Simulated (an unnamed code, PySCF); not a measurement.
# PBE against other levels and measurement: rock-salt MgSe

Programs: unnamed code, PySCF.

### Question
For which of these properties of rock-salt MgSe does PBE miss the measurement, in which direction and by how much: lattice constant a, formation enthalpy?

### Answer
PBE is well off the measurement for the lattice constant a (+0.88 %); formation enthalpy (+0.279 eV/atom, at least halved by r²SCAN, HSE06).

```csv
property,PBE,LDA,PBEsol,r²SCAN,HSE06,reference,PBE less reference
equilibrium lattice constant a (Å),5.508,5.391,5.450,5.472,5.465,5.46*,+0.88 %
bulk modulus B0 (GPa),60.6,69.1,64.7,66.2,66.3,–,–
cohesive energy (eV/atom),3.22,3.94,3.62,3.58,3.36,–,–
"band gap (eV), at the measured cell, all with SOC",1.68 (indirect),1.51,1.63,2.35,2.52,–,–
zone-centre TO phonon frequency (cm⁻¹),172,196,–,183,181,–,–
LO(Γ) frequency (cm⁻¹),298,312,–,315,–,–,–
elastic constant C11 (GPa),114,136,127,125,125,–,–
elastic constant C44 (GPa),42.3,45.7,43.0,48.4,46.4,–,–
Voigt–Reuss–Hill shear modulus (GPa),41.4,47.3,44.3,46.5,45.4,–,–
formation enthalpy (eV/atom),-1.241,-1.293,-1.263,-1.462,-1.402,-1.52*,+0.279 eV/atom
"Γ–Γ gap (eV), at the measured cell, all with SOC",2.44,2.20,2.33,3.35,3.42,–,–
```

Where no measured value is used, PBE differs from HSE06 by -8.6 % in the bulk modulus; from HSE06 by -0.14 eV/atom in the cohesive energy; from HSE06 by -0.84 eV in the band gap; from HSE06 by -5.0 % in the zone-centre TO phonon frequency; from r²SCAN by -5.4 % in the zone-centre LO phonon frequency; from HSE06 by -8.8 % in the elastic constant C11; from HSE06 by -8.8 % in the elastic constant C44; from HSE06 by -8.8 % in the Voigt–Reuss–Hill shear modulus; from HSE06 by -0.98 eV in the direct gap at Γ.

A star marks values at room or unstated temperature without corrections; heat and zero-point motion as a rule enlarge cells and lower moduli and gaps.

Called well off beyond 0.250 eV/atom for the formation enthalpy (bounds picked here from the quality of each reference); against an uncorrected reference the lattice constant a is called beyond 0.5 % where a correction would as a rule widen the miss, else beyond 3 %.

Differences are worked out from the printed values.

The references are measured values: lattice constant a room temperature, formation enthalpy room temperature.

Unless a row names a cell, each level is at its own relaxed cell.

Density-functional gaps are differences of (generalised) Kohn–Sham levels.

The HSE06 formation enthalpy also rests on metallic Mg, and exact exchange on metals is sensitive to the k mesh and can open a false gap; MgSe itself has a gap at every level. The unnamed code's density-functional and Hartree–Fock values are scalar-relativistic unless marked +SOC, with PAW data made under PBE.

References as tabulated in Lucero et al. (2012), arXiv:1111.4515; Zhang et al. (2018), doi:10.1038/s41524-018-0065-z.
